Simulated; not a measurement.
**Data sheet: C (DFT)**

C:
```yaml
crystal:
  lattice:
    - [0.00000, 1.76588, 1.76588]
    - [1.76588, 0.00000, 1.76588]
    - [1.76588, 1.76588, 0.00000]
  atoms:
    - { symbol: C, position: [0.50000, 0.50000, 0.50000] }
    - { symbol: C, position: [0.75000, 0.75000, 0.75000] }
```

Space group Fd-3m (No. 227), diamond; conventional cell a = b = c = 3.532 Å, α = β = γ = 90.00°.

Method: the unnamed program at the LDA level (PAW). The cell and atoms are relaxed at this level. Other levels are named where they apply.

Cell and energy:

Volume per atom: 5.51 Å³
Density: 3.62 g/cm³

Electronic structure:

- Band gap: 4.17 eV (indirect)
- Valence-band maximum: at Γ
- Conduction-band minimum: on the Γ–X line, 73 % of the way from Γ (6 equivalent valleys)
- Smallest direct gap on the standard path: 5.62 eV

Mechanics:

- Bulk modulus (Birch–Murnaghan fit) = 467 GPa
- Pressure derivative B′ = 3.7
- Elastic constants (relaxed ions, GPa) = C11 = 1110, C12 = 149, C44 = 593
- Mechanical stability = stable (all eigenvalues of C positive)
- Hill bulk and shear moduli = 467 and 544 GPa
- Young's modulus = 1180 GPa
- Poisson's ratio = 0.08
- Debye temperature from the elastic constants = 2260 K

Measured values beside these (the calculation is for a static lattice, so differences also hold thermal and zero-point effects unless the basis says static lattice):

```tsv
quantity	measured	LDA	basis and source
gap (eV)	5.48	4.17	0 K or low temperature; as given in arXiv:1206.3780
a (Å)	3.553	3.532	static lattice; 0 K; static lattice: zero-point anharmonic expansion removed; as given in Daniel Mejia-Rodriguez, S. B. Trickey, Physical review. B. (2018), arXiv:1807.09216
B₀ (GPa)	455	467	static lattice; 0 K; 0 K value with the zero-point phonon effect removed; as given in Daniel Mejia-Rodriguez, S. B. Trickey, Physical review. B. (2018), arXiv:1807.09216
G_Hill (GPa)	534	544	temperature not stated; as given in Cormac Toher, Corey Oses, Jose J. Plata et al., Physical Review Materials (2017), arXiv:1611.05714
C11 (GPa)	1080	1110	0 K or low temperature; as given in arXiv:2110.11888
C12 (GPa)	125	149	0 K or low temperature; as given in arXiv:2110.11888
C44 (GPa)	579	593	0 K or low temperature; as given in arXiv:2110.11888
```

Symmetry was held in the LDA relaxation.

Potentials: the later of the program's two PAW sets.
